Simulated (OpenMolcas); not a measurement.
# H2CO (formaldehyde): revPBE/def2-TZVP

We compute a single-point energy of H2CO (formaldehyde). 

Program for the calculation: OpenMolcas 26.06.

9 further runs of the same task are left out: 9 set aside as unsound or not needed.

## (1) The system as given

The species is H2CO (4 atoms), meant as a singlet with charge 0. As SMILES, `C=O`. The shape is that of a PBE0-D4/def2-TZVP optimisation.

Bond lengths: C1–O2 1.195 Å, C1–H3 1.109 Å, C1–H4 1.109 Å. Angles: O2–C1–H3 122.0°, O2–C1–H4 122.0°, H3–C1–H4 116.0°.

## (2) The energy at revPBE/def2-TZVP

The input, job.input:

```
* CH2O Kohn-Sham DFT

&GATEWAY
  BasLib
  $CurrDir
  Coord
  4
  angstrom
  C       -0.002800      -0.002200      -0.003300
  O        0.692000       0.544400       0.801300
  H       -0.544800       0.559700      -0.790500
  H       -0.144300      -1.101900      -0.007500
  Basis
  def2-TZVP
  Group
  NoSym

&SEWARD

&SCF
  KSDFT
  revPBE
  Thresholds
  1e-09 1e-06 1e-06 1e-05
  PrOrbitals
  1 1
```

The basis set def2-TZVP is read from a file made from the Basis Set Exchange's data (not shown).

Command:

```sh
$ export MOLCAS_MEM=1860
$ pymolcas job.input > job.log
```

Q: Predict the results. Wanted: total energy; dipole moment; HOMO energy; LUMO energy; HOMO–LUMO gap.

Computed results:

Level: revPBE/def2-TZVP.

| quantity | value |
| --- | --- |
| total energy | -114.51926 Eh |
| dipole moment | 2.10 D |
| HOMO energy | -6.14 eV |
| LUMO energy | -2.41 eV |
| HOMO–LUMO gap | 3.73 eV |

What this shows: The measured dipole moment is 2.33 D (NIST CCCBDB); the computed value is 0.23 D (10 %) too low.

**Sources of the measured values.**

NIST CCCBDB quotes, for the gas: dipole moment 2.33 D.

Timing: the OpenMolcas run behind this (4 atoms in its input) took 4.8 s on one thread of Arm Neoverse V2. The host was shared, so the time is rough.
